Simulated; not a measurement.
# AlP+ (quartet): one geometry, many settings

Aim: run AlP+ (quartet) at one geometry under a spread of methods and options, and see what each costs and gives.

Method: the settings change from run to run; program: unnamed code, Gaussian basis.

17 further runs of the same task are left out: 7 that didn't finish, 10 set aside as unsound or not needed.

## Step 1: The geometry

The geometry is a PBE0/def2-TZVP stationary point (not a proven minimum) of the parent state, kept for this charge and spin.

2 atoms, charge 1, spin multiplicity 4.

Atoms are counted from 1 here; the program's logs count them from 0.

Bond lengths: Al1–P2 2.208 Å.

## Step 2: BCCD on ROHF/def2-mTZVP

in.yaml

```yaml
crystal:
  periodic: [false, false, false]
  atoms:
    - {symbol: Al, position_ang: [0.000000, 0.000000, 0.000000]}
    - {symbol: P, position_ang: [0.000000, 0.000000, 2.208000]}
basis:
  gaussian: {orbitals: def2-mTZVP}
total_charge: 1
magnetization: {spin_polarized: false, initial_magnetization: 3}
hamiltonian: {pseudopotentials: {relativity: none}}
correlation: {method: bccd, electrons: outside_noble_gas}
output: {forces: true}
```

Command:

```console
> dft run in.yaml --threads 1 --pin off --events-out ev --progress --plain --max-ram 2393MiB
```

Log (excerpt; [...] marks lines left out):

```text
Functional definition: HF
  name "HF"
  cite "Fock, Z. Phys. 61, 126 (1930) doi:10.1007/BF01340294"
  parent pbe
[...]
365 factors; integrals over basis functions are off by at most 1.2e-3 eV
[...]
mean field -15846.65253023 eV, -582.3537392391 hartree, gradient 3.1e-6 eV, S^2 3.750000; 1 other end points of the search recorded, 0 dependent functions left out
[...]
determinant -15846.65253023 eV, -582.3537392391 hartree, with singles and doubles -15850.12316358 eV, -582.4812826621 hartree
determinant -15843.93350439 eV, -582.2538168824 hartree, with singles and doubles -15847.15812069 eV, -582.3723193456 hartree
10 core orbitals not correlated: weight in the atoms' cores, before any rotation towards them, 1.000 or more for the frozen orbitals, at most 0.000 for the correlated occupied ones
reference -15846.65253023 eV, -582.3537392391 hartree; 5, 2 occupied and 29, 32 virtual orbitals, 365 factors
second order -2.65536084 eV of doubles, -0.10167455 eV of singles
cycle   1  -3.46720241 eV  change   -8.5e-2 eV  update   2.1e-2
[...]
cycle  12  -3.47076423 eV  change    2.5e-7 eV  update   5.9e-7
[...]
Total energy: -15850.12329446 eV, -582.4812874718 hartree
Atom 0 at     0.000000     0.000000     0.000000 Å, force    -0.000000     0.000000    -2.642730 eV/Å
Atom 1 at     0.000000     0.000000     2.208000 Å, force     0.000000    -0.000000     2.642730 eV/Å
Dipole moment:     0.000000     0.000000    -0.573943 e Å
```

Run time: 1.7 s. Hardware: 1 thread of Intel Xeon Platinum 8488C, shared host.

From the report: correlation -3.4708 eV; largest double amplitude 0.07.

## Step 3: CASSCF(7,6)/cc-pVDZ

in.yaml

```yaml
crystal:
  periodic: [false, false, false]
  atoms:
    - {symbol: Al, position_ang: [0.000000, 0.000000, 0.000000]}
    - {symbol: P, position_ang: [0.000000, 0.000000, 2.208000]}
basis:
  gaussian: {orbitals: cc-pVDZ}
total_charge: 1
magnetization: {spin_polarized: false, initial_magnetization: 3}
correlation: {active_space: {window: {electrons: 7, orbitals: 6}}}
output: {forces: true}
```

Launched as before.

Log (excerpt; [...] marks lines left out):

```text
Functional definition: HF
  name "HF"
  cite "Fock, Z. Phys. 61, 126 (1930) doi:10.1007/BF01340294"
  parent pbe
[...]
374 factors; integrals over basis functions are off by at most 7.1e-4 eV
[...]
mean field -15846.74306161 eV, -582.3570662060 hartree, gradient 2.9e-6 eV, S^2 3.750000; 0 other end points of the search recorded, 0 dependent functions left out
reference -15846.74306161 eV, -582.3570662060 hartree; 15, 12 occupied and 21, 24 virtual orbitals, 374 factors
state -15847.24599217 eV, -582.3755485632 hartree
[...]
Total energy: -15847.24599217 eV, -582.3755485632 hartree
Atom 0 at     0.000000     0.000000     0.000000 Å, force    -0.000000    -0.000000    -2.768939 eV/Å
Atom 1 at     0.000000     0.000000     2.208000 Å, force     0.000000     0.000000     2.768939 eV/Å
Dipole moment:    -0.000000     0.000000    -0.699889 e Å
```

It took 0.78 s on 1 thread of Intel Xeon Platinum 8488C, shared host.

From the report: 90 determinants; active occupations 1.99, 1.98, 1.00, 1.00, 1.00, 0.03.

## Step 4: CCSDT(Q) on UHF/6-31G

in.yaml

```yaml
crystal:
  periodic: [false, false, false]
  atoms:
    - {symbol: Al, position_ang: [0.000000, 0.000000, 0.000000]}
    - {symbol: P, position_ang: [0.000000, 0.000000, 2.208000]}
basis:
  gaussian: {orbitals: 6-31G, fitting: {mean_field: def2-universal-jkfit}}
total_charge: 1
magnetization: {spin_polarized: true, initial_magnetization: 3}
correlation: {method: ccsdt_q, electrons: outside_noble_gas}
```

Launched as before.

Log (excerpt; [...] marks lines left out):

```text
Functional definition: HF
  name "HF"
  cite "Fock, Z. Phys. 61, 126 (1930) doi:10.1007/BF01340294"
  parent pbe
[...]
256 factors; integrals over basis functions are off by at most 5.6e-4 eV
[...]
mean field -15845.20953443 eV, -582.3007101215 hartree, gradient 1.4e-6 eV, S^2 3.786920; 4 other end points of the search recorded, 0 dependent functions left out
determinant -15845.20953443 eV, -582.3007101215 hartree, with singles and doubles -15846.83941909 eV, -582.3606072781 hartree
determinant -15842.39626481 eV, -582.1973243699 hartree, with singles and doubles -15844.09407592 eV, -582.2597177774 hartree
determinant -15840.21854524 eV, -582.1172946519 hartree, with singles and doubles -15840.94653021 eV, -582.1440476061 hartree
10 core orbitals not correlated: weight in the atoms' cores, before any rotation towards them, 1.000 or more for the frozen orbitals, at most 0.000 for the correlated occupied ones
reference -15845.20953443 eV, -582.3007101215 hartree; 5, 2 occupied and 11, 14 virtual orbitals, 256 factors
second order -1.07048439 eV of doubles, -0.00000000 eV of singles
cycle   1  -1.36824087 eV  change   -3.0e-1 eV  update   7.8e-2
[...]
cycle  15  -1.68069434 eV  change    4.7e-8 eV  update   3.6e-7
perturbative correction -0.00139442 eV, -0.0000512439 hartree
Total energy: -15846.89162319 eV, -582.3625257434 hartree
```

It took 1.8 s on 1 thread of Intel Xeon Platinum 8488C, shared host.

From the report: ⟨S²⟩ of the determinant 3.787 (pure quartet: 3.75); correlation -1.6821 eV; T1 0.030; largest double amplitude 0.08.

## Step 5: MRCISD+Q(relaxed)(7,6)/6-31G

in.yaml

```yaml
crystal:
  periodic: [false, false, false]
  atoms:
    - {symbol: Al, position_ang: [0.000000, 0.000000, 0.000000]}
    - {symbol: P, position_ang: [0.000000, 0.000000, 2.208000]}
basis:
  gaussian: {orbitals: 6-31G}
total_charge: 1
magnetization: {spin_polarized: false, initial_magnetization: 3}
correlation: {method: fic_mrcisd_q_relaxed, electrons: outside_noble_gas, active_space: {window: {electrons: 7, orbitals: 6}}}
scf: {lower_state_search: light}
```

Launched as before.

Log (excerpt; [...] marks lines left out):

```text
Functional definition: HF
  name "HF"
  cite "Fock, Z. Phys. 61, 126 (1930) doi:10.1007/BF01340294"
  parent pbe
[...]
278 factors; integrals over basis functions are off by at most 1.1e-4 eV
[...]
mean field -15845.01000601 eV, -582.2933775872 hartree, gradient 1.0e-6 eV, S^2 3.750000; 2 other end points of the search recorded, 0 dependent functions left out
reference -15845.01000601 eV, -582.2933775872 hartree; 15, 12 occupied and 11, 14 virtual orbitals, 278 factors
state -15845.57875058 eV, -582.3142785647 hartree
contracted CI cycle   1: correlation 0.00000000 eV, 0.0000000000 hartree, residual 5.74e0 eV
contracted CI cycle   2: correlation -1.11964843 eV, -0.0411463209 hartree, residual 1.66e0 eV
contracted CI cycle   3: correlation -1.22699433 eV, -0.0450912098 hartree, residual 8.12e-1 eV
contracted CI cycle   4: correlation -1.25618992 eV, -0.0461641282 hartree, residual 3.77e-1 eV
contracted CI cycle   5: correlation -1.26132260 eV, -0.0463527505 hartree, residual 1.49e-1 eV
contracted CI cycle   6: correlation -1.26209954 eV, -0.0463813027 hartree, residual 6.02e-2 eV
contracted CI cycle   7: correlation -1.26226712 eV, -0.0463874610 hartree, residual 3.00e-2 eV
contracted CI cycle   8: correlation -1.26230025 eV, -0.0463886784 hartree, residual 1.36e-2 eV
contracted CI cycle   9: correlation -1.26230771 eV, -0.0463889526 hartree, residual 4.90e-3 eV
contracted CI cycle  10: correlation -1.26230853 eV, -0.0463889829 hartree, residual 1.58e-3 eV
contracted CI cycle  11: correlation -1.26230862 eV, -0.0463889860 hartree, residual 5.51e-4 eV
state -15845.57875058 eV, -582.3142785647 hartree; corrected -15846.93144176 eV, -582.3639890489 hartree
Total energy: -15846.93144176 eV, -582.3639890489 hartree
```

Run time: 0.84 s. Hardware: 1 thread of Intel Xeon Platinum 8488C, shared host.

From the report: 32 determinants; active occupations 2.00, 1.97, 1.00, 1.00, 1.00, 0.04.

## Step 6: MRCISD+Q(5,4)/6-31G

in.yaml

```yaml
crystal:
  periodic: [false, false, false]
  atoms:
    - {symbol: Al, position_ang: [0.000000, 0.000000, 0.000000]}
    - {symbol: P, position_ang: [0.000000, 0.000000, 2.208000]}
basis:
  gaussian: {orbitals: 6-31G}
total_charge: 1
magnetization: {spin_polarized: false, initial_magnetization: 3}
hamiltonian: {pseudopotentials: {relativity: scalar}}
correlation: {method: fic_mrcisd_q, electrons: outside_noble_gas, active_space: {window: {electrons: 5, orbitals: 4}, states: [{multiplicity: 4, weights: [1, 1]}]}}
```

Launched as before.

Log (excerpt; [...] marks lines left out):

```text
Functional definition: HF
  name "HF"
  cite "Fock, Z. Phys. 61, 126 (1930) doi:10.1007/BF01340294"
  parent pbe
[...]
495 factors; integrals over basis functions are off by at most 1.1e-7 eV
[...]
mean field -15875.74631231 eV, -583.4229160101 hartree, gradient 2.6e-6 eV, S^2 3.750000; 2 other end points of the search recorded, 0 dependent functions left out
reference -15875.74631231 eV, -583.4229160101 hartree; 15, 12 occupied and 11, 14 virtual orbitals, 495 factors
state -15875.62154045 eV, -583.4183307288 hartree
state -15872.98151465 eV, -583.3213115700 hartree
contracted CI cycle   1: correlation 0.00000000 eV, 0.0000000000 hartree, residual 7.10e0 eV
contracted CI cycle   2: correlation -1.57844944 eV, -0.0580069469 hartree, residual 1.71e0 eV
contracted CI cycle   3: correlation -1.69456721 eV, -0.0622741962 hartree, residual 6.14e-1 eV
[...]
contracted CI cycle   4: correlation -1.74581653 eV, -0.0641575740 hartree, residual 4.69e-1 eV
contracted CI cycle   5: correlation -1.75917402 eV, -0.0646484527 hartree, residual 2.34e-1 eV
contracted CI cycle   6: correlation -1.76249395 eV, -0.0647704581 hartree, residual 1.16e-1 eV
contracted CI cycle   7: correlation -1.76316531 eV, -0.0647951301 hartree, residual 4.22e-2 eV
contracted CI cycle   8: correlation -1.76324581 eV, -0.0647980883 hartree, residual 1.52e-2 eV
contracted CI cycle   9: correlation -1.76325648 eV, -0.0647984806 hartree, residual 5.35e-3 eV
contracted CI cycle  10: correlation -1.76325786 eV, -0.0647985311 hartree, residual 2.17e-3 eV
contracted CI cycle  11: correlation -1.76325807 eV, -0.0647985387 hartree, residual 7.17e-4 eV
contracted CI cycle  12: correlation -1.76325809 eV, -0.0647985395 hartree, residual 2.44e-4 eV
state -15872.98151465 eV, -583.3213115700 hartree; corrected -15875.11492264 eV, -583.3997128677 hartree
Total energy: -15876.28825078 eV, -583.4428318817 hartree
Relativity: scalar
```

Wall time 0.72 s (1 thread of Intel Xeon Platinum 8488C, shared host).

From the report: 2 determinants; active occupations (of the averaged states) 1.50, 1.50, 1.00, 1.00.

## Step 7: CASSCF(3,7)/6-31G*

in.yaml

```yaml
crystal:
  periodic: [false, false, false]
  atoms:
    - {symbol: Al, position_ang: [0.000000, 0.000000, 0.000000]}
    - {symbol: P, position_ang: [0.000000, 0.000000, 2.208000]}
basis:
  gaussian: {orbitals: "6-31G*"}
total_charge: 1
magnetization: {spin_polarized: false, initial_magnetization: 3}
correlation: {active_space: {window: {electrons: 3, orbitals: 7}}}
output: {forces: true}
```

The command is unchanged.

Log:

```text
Functional definition: HF
  name "HF"
  cite "Fock, Z. Phys. 61, 126 (1930) doi:10.1007/BF01340294"
  parent pbe
  exchange = exact_x
  correlation = 0
330 factors; integrals over basis functions are off by at most 1.2e-3 eV
mean field evaluation 1: about -15845.1614 eV, gradient 8.7e0 eV
mean field evaluation 2: about -15845.1769 eV, gradient 8.7e0 eV
mean field evaluation 4: about -15845.7480 eV, gradient 1.3e0 eV
mean field evaluation 8: about -15845.7738 eV, gradient 2.5e-1 eV
mean field -15845.78095143 eV, -582.3217093090 hartree, gradient 6.4e-6 eV, S^2 3.750000; 0 other end points of the search recorded, 0 dependent functions left out
reference -15845.78095143 eV, -582.3217093090 hartree; 15, 12 occupied and 23, 26 virtual orbitals, 330 factors
state -15845.92768934 eV, -582.3271018278 hartree
the calculation of the forces begins
Total energy: -15845.92768934 eV, -582.3271018278 hartree
Atom 0 at     0.000000     0.000000     0.000000 Å, force     0.000000     0.000001    -2.131276 eV/Å
Atom 1 at     0.000000     0.000000     2.208000 Å, force    -0.000000    -0.000001     2.131276 eV/Å
Dipole moment:     0.000014    -0.000091    -0.746441 e Å
```

Run time: 4.1 s. Hardware: 1 thread of Intel Xeon Platinum 8488C, shared host.

From the report: 35 determinants; active occupations 1.00, 0.99, 0.99, 0.01, 0.01, 0.00, 0.00.

## Step 8: MRCISD+Q(3,6)/6-31G*

Changes to in.yaml since step 7:

```diff
@@ -9,3 +9,3 @@
 magnetization: {spin_polarized: false, initial_magnetization: 3}
-correlation: {active_space: {window: {electrons: 3, orbitals: 7}}}
-output: {forces: true}
+correlation: {method: fic_mrcisd_q, electrons: outside_noble_gas, active_space: {window: {electrons: 3, orbitals: 6}}}
+scf: {lower_state_search: full}
```

The command is unchanged.

Log (excerpt; [...] marks lines left out):

```text
Functional definition: HF
  name "HF"
  cite "Fock, Z. Phys. 61, 126 (1930) doi:10.1007/BF01340294"
  parent pbe
[...]
330 factors; integrals over basis functions are off by at most 1.2e-3 eV
[...]
mean field -15845.78095143 eV, -582.3217093090 hartree, gradient 6.4e-6 eV, S^2 3.750000; 6 other end points of the search recorded, 0 dependent functions left out
reference -15845.78095143 eV, -582.3217093090 hartree; 15, 12 occupied and 23, 26 virtual orbitals, 330 factors
state -15845.92541583 eV, -582.3270182777 hartree
contracted CI cycle   1: correlation 0.00000000 eV, 0.0000000000 hartree, residual 1.17e1 eV
contracted CI cycle   2: correlation -2.97493128 eV, -0.1093267080 hartree, residual 2.48e0 eV
contracted CI cycle   3: correlation -3.14720454 eV, -0.1156576336 hartree, residual 9.97e-1 eV
contracted CI cycle   4: correlation -3.18205166 eV, -0.1169382415 hartree, residual 4.36e-1 eV
contracted CI cycle   5: correlation -3.18768052 eV, -0.1171450983 hartree, residual 1.60e-1 eV
contracted CI cycle   6: correlation -3.18851311 eV, -0.1171756954 hartree, residual 6.31e-2 eV
contracted CI cycle   7: correlation -3.18862116 eV, -0.1171796663 hartree, residual 1.85e-2 eV
contracted CI cycle   8: correlation -3.18863010 eV, -0.1171799947 hartree, residual 5.84e-3 eV
contracted CI cycle   9: correlation -3.18863099 eV, -0.1171800277 hartree, residual 1.88e-3 eV
contracted CI cycle  10: correlation -3.18863109 eV, -0.1171800312 hartree, residual 6.15e-4 eV
contracted CI cycle  11: correlation -3.18863110 eV, -0.1171800316 hartree, residual 1.96e-4 eV
state -15845.92541583 eV, -582.3270182777 hartree; corrected -15849.43402057 eV, -582.4559571237 hartree
Total energy: -15849.43402057 eV, -582.4559571237 hartree
```

It took 1.3 s on 1 thread of Intel Xeon Platinum 8488C, shared host.

From the report: 8 determinants; active occupations 1.00, 1.00, 1.00, 0.00, 0.00, 0.00.

## Step 9: CASSCF(7,8)/def2-mTZVP

in.yaml

```yaml
crystal:
  periodic: [false, false, false]
  atoms:
    - {symbol: Al, position_ang: [0.000000, 0.000000, 0.000000]}
    - {symbol: P, position_ang: [0.000000, 0.000000, 2.208000]}
basis:
  gaussian: {orbitals: def2-mTZVP}
total_charge: 1
magnetization: {spin_polarized: false, initial_magnetization: 3}
correlation: {active_space: {window: {electrons: 7, orbitals: 8}}}
accuracy: high
output: {forces: true}
```

Same command.

Log (excerpt; [...] marks lines left out):

```text
Functional definition: HF
  name "HF"
  cite "Fock, Z. Phys. 61, 126 (1930) doi:10.1007/BF01340294"
  parent pbe
[...]
695 factors; integrals over basis functions are off by at most 3.6e-9 eV
[...]
mean field -15846.65255617 eV, -582.3537401922 hartree, gradient 3.7e-8 eV, S^2 3.750000; 0 other end points of the search recorded, 0 dependent functions left out
reference -15846.65255617 eV, -582.3537401922 hartree; 15, 12 occupied and 29, 32 virtual orbitals, 695 factors
state -15847.94711967 eV, -582.4013145233 hartree
[...]
Total energy: -15847.94711967 eV, -582.4013145233 hartree
Atom 0 at     0.000000     0.000000     0.000000 Å, force     0.000000     0.000000    -2.433736 eV/Å
Atom 1 at     0.000000     0.000000     2.208000 Å, force    -0.000000    -0.000000     2.433736 eV/Å
Dipole moment:     0.000000     0.000000    -0.603575 e Å
```

Wall time 3.9 s (1 thread of Intel Xeon Platinum 8488C, shared host).

From the report: 1,568 determinants; active occupations 1.98, 1.94, 1.01, 0.99, 0.99, 0.03, 0.03, 0.03.

## Step 10: CCSDT(Q)/B/def2-mTZVP

in.yaml

```yaml
crystal:
  periodic: [false, false, false]
  atoms:
    - {symbol: Al, position_ang: [0.000000, 0.000000, 0.000000]}
    - {symbol: P, position_ang: [0.000000, 0.000000, 2.208000]}
basis:
  gaussian: {orbitals: def2-mTZVP, fitting: {mean_field: def2-universal-jkfit}, point_charges: [{charge: 0.50, position_ang: [2.578, 0.399, -0.138]}]}
total_charge: 1
magnetization: {spin_polarized: false, initial_magnetization: 3}
hamiltonian: {xc: {name: B3LYP}}
correlation: {method: ccsdt_q_b, electrons: outside_noble_gas}
output: {forces: true}
```

Same command.

Log (excerpt; [...] marks lines left out):

```text
Functional definition: B3LYP
  name "B3LYP"
  cite "Stephens, Devlin, Chabalowski & Frisch, J. Phys. Chem. 98, 11623 (1994) doi:10.1021/j100096a001"
  cite "Becke, Phys. Rev. A 38, 3098 (1988) doi:10.1103/PhysRevA.38.3098"
  cite "Lee, Yang & Parr, Phys. Rev. B 37, 785 (1988) doi:10.1103/PhysRevB.37.785"
  cite "Vosko, Wilk & Nusair, Can. J. Phys. 58, 1200 (1980) doi:10.1139/p80-159"
[...]
256 factors; integrals over basis functions are off by at most 8.7e-2 eV
[...]
mean field -15874.07195226 eV, -583.3613844130 hartree, gradient 4.8e-6 eV, S^2 3.750000; 0 other end points of the search recorded, 0 dependent functions left out
[...]
10 core orbitals not correlated: weight in the atoms' cores, before any rotation towards them, 1.000 or more for the frozen orbitals, at most 0.000 for the correlated occupied ones
reference -15843.83135986 eV, -582.2500631403 hartree; 5, 2 occupied and 29, 32 virtual orbitals, 256 factors
second order -2.90682995 eV of doubles, -0.21061169 eV of singles
cycle   1  -3.49948747 eV  change   -3.8e-1 eV  update   7.4e-2
[...]
cycle  17  -3.86476792 eV  change   -5.4e-7 eV  update   8.0e-7
perturbative correction -0.00827704 eV, -0.0003041755 hartree
[...]
Total energy: -15847.70440482 eV, -582.3923949174 hartree
Atom 0 at     0.000000     0.000000     0.000000 Å, force    -0.555554    -0.085984    -2.541934 eV/Å
Atom 1 at     0.000000     0.000000     2.208000 Å, force    -0.161279    -0.024961     2.718437 eV/Å
Dipole moment:    -0.281528    -0.043572    -0.360580 e Å
```

It took 34 s on 1 thread of Intel Xeon Platinum 8488C, shared host; peak memory 0.6 GiB.

From the report: correlation -3.8730 eV; T1 0.024; largest double amplitude 0.07. The orbitals are Kohn-Sham ones, so correlation energy and T1 don't compare with those on Hartree-Fock orbitals.

## Step 11: All runs side by side

Where basis and cores are those of an earlier FCI/6-31G run (-15846.8913 eV), and the state is the same kind, the miss against it is given.

| level | correlated | functions | energy (eV) | from FCI (meV) | time |
| --- | --- | --- | --- | --- | --- |
| BCCD on ROHF/def2-mTZVP | outside noble gas | 44 | -15850.1233 |  | 1.7 s |
| CASSCF(7,6)/cc-pVDZ |  | 36 | -15847.2460 |  | 0.78 s |
| CCSDT(Q) on UHF/6-31G | outside noble gas | 26 | -15846.8916 | -0.4 | 1.8 s |
| MRCISD+Q(relaxed)(7,6)/6-31G | outside noble gas | 26 | -15846.9314 | -40.2 | 0.84 s |
| MRCISD+Q(5,4)/6-31G (mean of several states, relativity set) | outside noble gas | 26 | -15876.2883 |  | 0.72 s |
| CASSCF(3,7)/6-31G* |  | 38 | -15845.9277 |  | 4.1 s |
| MRCISD+Q(3,6)/6-31G* | outside noble gas | 38 | -15849.4340 |  | 1.3 s |
| CASSCF(7,8)/def2-mTZVP |  | 44 | -15847.9471 |  | 3.9 s |
| CCSDT(Q)/B/def2-mTZVP (beside a point charge, on B3LYP orbitals) | outside noble gas | 44 | -15847.7044 |  | 34 s |

## Step 12: Results

| quantity | value |
| --- | --- |
| runs | 9 |
| quickest | MRCISD+Q(5,4)/6-31G (mean of several states, relativity set), 0.72 s |
| slowest | CCSDT(Q)/B/def2-mTZVP (beside a point charge, on B3LYP orbitals), 34 s |

What this shows: Total energies in different bases, with other cores or another treatment of relativity can't be set against each other. CCSDT(Q)/B/def2-mTZVP (beside a point charge, on B3LYP orbitals) took 47 times as long as MRCISD+Q(5,4)/6-31G (mean of several states, relativity set); the jobs differ in more than the method. Among the correlated runs with a miss given, it spans -40 to -0 meV.
